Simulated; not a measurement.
CuCl (zinc blende): measured values beside static-lattice DFT from the program (plane waves, PAW), each functional on its own relaxed cell.

Basis and source of the measured values:
- a, V: 0 K or low temperature; extrapolated to low temperature; as given in arXiv:1206.3780
- B₀: temperature not stated; as given in Abhijith M. Gopakumar, M. K. Gupta, R. Mittal et al., Physical Chemistry Chemical Physics (2017), arXiv:1612.07068
- gap: 0 K or low temperature; 2 K; as given in arXiv:1206.3780
- ε∞: room temperature; as given in Albert Feldman, Deane Horowitz, Journal of the Optical Society of America (1969), doi:10.1364/josa.59.001406
- ΔH_f: room temperature; 298 K; as given in CRC Handbook of Chemistry and Physics, Standard Thermodynamic Properties of Chemical Substances

| quantity | measured | PBEsol | r²SCAN |
|---|---|---|---|
| a (Å) | 5.409 | ? | 5.357 |
| V (Å³/atom) | 19.79 | ? | 19.22 |
| B₀ (GPa) | 38.1 | ? | 56.9 |
| gap (eV) | 3.39 | ? | 0.96 |
| ε∞ | 3.61 | ? | 4.50 |
| ΔH_f (eV/atom) | -0.71 | ? | -0.50 |

Task: Complete the blanks.

Result: 
- a (Å), PBEsol: 5.290
- V (Å³/atom), PBEsol: 18.50
- B₀ (GPa), PBEsol: 62.9
- gap (eV), PBEsol: 0.55
- ε∞, PBEsol: 5.59
- ΔH_f (eV/atom), PBEsol: -0.37

Where the basis is not the static lattice, differences also hold thermal and zero-point effects, which the calculations leave out.

All cells were relaxed under the symmetry of their starts (and spin orders); stability against distortions was not tested throughout. Named crystals with no word on spin ran without spin polarisation.

Potentials: the earlier of the program's two PAW sets. The files were generated under PBE; for other functionals the program regenerates the frozen cores, and for LDA and PBEsol the local potential too.

The program is a plane-wave DFT code.

Formation energies count from the lowest solids of the elements computed at the same level, not from gases.
